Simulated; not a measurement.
# NH− (doublet): inputs that go wrong at distance N1–H2 = 1.626 Å

3 inputs are run for NH− (doublet) as typed; the log has to tell whether the result can be used and what must change.

Program: an electronic-structure code, Gaussian basis. Level of theory: the settings change from run to run. These are calculated values, not measurements.

24 further runs of the same task are left out: 18 that didn't finish, 6 set aside as unsound or not needed.

### Step 1. The geometry

The geometry derives from a PBE0/def2-TZVPD stationary point (not a proven minimum). One bond is set to the value named and the two fragments are kept rigid.

2 atoms, charge -1, spin multiplicity 2.

Atoms are counted from 1 here; the program's logs count them from 0.

No contacts short enough for the rule that draws bonds.

### Step 2. Attempt 1

Input file in.yaml:

```yaml
crystal:
  periodic: [false, false, false]
  atoms:
    - {symbol: N, position_ang: [0.000000, 0.000000, 0.000000]}
    - {symbol: H, position_ang: [0.000000, 0.000000, 1.626000]}
basis:
  gaussian: {orbitals: "6-31++G**"}
total_charge: -1
magnetization: {spin_polarized: false, initial_magnetization: 1}
correlation: {method: sc_nevpt2, electrons: outside_noble_gas, active_space: {window: {electrons: 7, orbitals: 4}}}
scf: {lower_state_search: off}
output: {forces: true}
```

Command:

```sh
$ dft run in.yaml --threads 1 --pin off --events-out ev --progress --plain --max-ram 2393MiB
```

Output:

```text
Functional definition: HF
  name "HF"
  cite "Fock, Z. Phys. 61, 126 (1930) doi:10.1007/BF01340294"
  parent pbe
  exchange = exact_x
  correlation = 0
these checks for a lower state are left out or cut short: stability, starts, cluster_reference, orbital_swaps, neighbouring_geometries, increment
231 factors; integrals over basis functions are off by at most 7.3e-4 eV
mean field evaluation 1: about -1487.7761 eV, gradient 3.1e1 eV
mean field evaluation 2: about -1487.7760 eV, gradient 3.1e1 eV
mean field evaluation 4: about -1491.7472 eV, gradient 4.5e0 eV
mean field evaluation 8: about -1491.8740 eV, gradient 1.9e-1 eV
mean field -1491.87462407 eV, -54.8253812057 hartree, gradient 2.1e-6 eV, S^2 0.750000; 0 other end points of the search recorded, 0 dependent functions left out
reference -1491.87462407 eV, -54.8253812057 hartree; 5, 4 occupied and 20, 21 virtual orbitals, 231 factors
state -1491.87462407 eV, -54.8253812057 hartree
state -1491.87462407 eV, -54.8253812057 hartree; corrected -1495.44744992 eV, -54.9566801340 hartree
the calculation of the forces begins
Error: an active orbital is full or empty, and SC-NEVPT2 has no forces then: leave it out of the active space
```

Run time: 0.12 s. Hardware: 1 thread of Arm Neoverse V1, shared host.

**Diagnosis.** The run stopped with an error. It says: «an active orbital is full or empty, and SC-NEVPT2 has no forces then: leave it out of the active space». Cure: drop the forces, or choose an active space whose orbitals are all partly filled.

### Step 3. Attempt 2

Input file in.yaml:

```yaml
crystal:
  periodic: [false, false, false]
  atoms:
    - {symbol: N, position_ang: [0.000000, 0.000000, 0.000000]}
    - {symbol: H, position_ang: [0.000000, 0.000000, 1.626000]}
basis:
  gaussian: {orbitals: "6-31++G**"}
total_charge: -1
magnetization: {spin_polarized: false, initial_magnetization: 1}
hamiltonian: {pseudopotentials: {relativity: none}}
correlation: {method: fic_mrcisd_q_relaxed, electrons: valence, active_space: {window: {electrons: 1, orbitals: 2}, states: [{multiplicity: 2, weights: [1, 1, 1, 1]}]}}
accuracy: high
```

Same command.

Output:

```text
Functional definition: HF
  name "HF"
  cite "Fock, Z. Phys. 61, 126 (1930) doi:10.1007/BF01340294"
  parent pbe
  exchange = exact_x
  correlation = 0
413 factors; integrals over basis functions are off by at most 3.8e-9 eV
mean field evaluation 1: about -1487.7758 eV, gradient 3.1e1 eV
mean field evaluation 2: about -1487.7757 eV, gradient 3.1e1 eV
mean field evaluation 4: about -1491.7472 eV, gradient 4.5e0 eV
mean field evaluation 8: about -1491.8741 eV, gradient 1.9e-1 eV
mean field evaluation 16: about -1484.5220 eV, gradient 9.9e0 eV
mean field evaluation 32: about -1489.5184 eV, gradient 1.1e-4 eV
mean field evaluation 64: about -1488.9762 eV, gradient 2.7e0 eV
mean field -1491.87465212 eV, -54.8253822366 hartree, gradient 2.4e-8 eV, S^2 0.750000; 4 other end points of the search recorded, 0 dependent functions left out
reference -1491.87465212 eV, -54.8253822366 hartree; 5, 4 occupied and 20, 21 virtual orbitals, 413 factors
Error: 4 states are sought, and the space of determinants holds 2 states of this symmetry and spin
```

Wall time 0.21 s (1 thread of Arm Neoverse V1, shared host).

What is wrong: The run stopped with an error. It says: «4 states are sought, and the space of determinants holds 2 states of this symmetry and spin». Cure: ask for fewer states or enlarge the space.

### Step 4. Attempt 3

Input file in.yaml:

```yaml
crystal:
  periodic: [false, false, false]
  atoms:
    - {symbol: N, position_ang: [0.000000, 0.000000, 0.000000]}
    - {symbol: H, position_ang: [0.000000, 0.000000, 1.626000]}
basis:
  gaussian: {orbitals: def2-SVPD}
total_charge: -1
magnetization: {spin_polarized: false, initial_magnetization: 1}
correlation: {active_space: {ras: {orbitals: [4, 1, 23], electrons: 6, max_holes: 2, max_particles: 2}, fixed_orbitals: true}}
```

Launched as before.

Output:

```text
Functional definition: HF
  name "HF"
  cite "Fock, Z. Phys. 61, 126 (1930) doi:10.1007/BF01340294"
  parent pbe
  exchange = exact_x
  correlation = 0
273 factors; integrals over basis functions are off by at most 1.4e-3 eV
mean field evaluation 1: about -1487.9232 eV, gradient 2.4e1 eV
mean field evaluation 2: about -1487.9306 eV, gradient 2.4e1 eV
mean field evaluation 4: about -1489.9850 eV, gradient 2.1e0 eV
mean field evaluation 8: about -1490.0341 eV, gradient 1.0e-3 eV
mean field evaluation 16: about -1484.0820 eV, gradient 1.9e-1 eV
mean field evaluation 32: about -1490.0340 eV, gradient 1.4e-1 eV
mean field evaluation 64: about -1487.9219 eV, gradient 2.4e1 eV
mean field -1490.03411731 eV, -54.7577438298 hartree, gradient 1.8e-6 eV, S^2 0.750000; 5 other end points of the search recorded, 0 dependent functions left out
reference -1490.03411731 eV, -54.7577438298 hartree; 5, 4 occupied and 23, 24 virtual orbitals, 273 factors
Error: 6 electrons in 28 orbitals form no window around the highest filled level of the reference
```

Wall time 0.18 s (1 thread of Arm Neoverse V1, shared host).

What is wrong: The run stopped with an error. The electron count of the restricted space is wrong. Fix: count the correlated electrons again.

### Step 5. Summary

```csv
attempt,level,ended,cause,time
1,"NEVPT2(7,4)/6-31++G**",stopped by an error,"an active orbital is full or empty, and SC-NEVPT2 has no forces then: leave it out of the active space",0.12 s
2,"MRCISD+Q(relaxed)(1,2)/6-31++G**",stopped by an error,"4 states are sought, and the space of determinants holds 2 states of this symmetry and spin",0.21 s
3,CISD/def2-SVPD,stopped by an error,the electron count of the restricted space is wrong,0.18 s
```

3 stopped by an error.
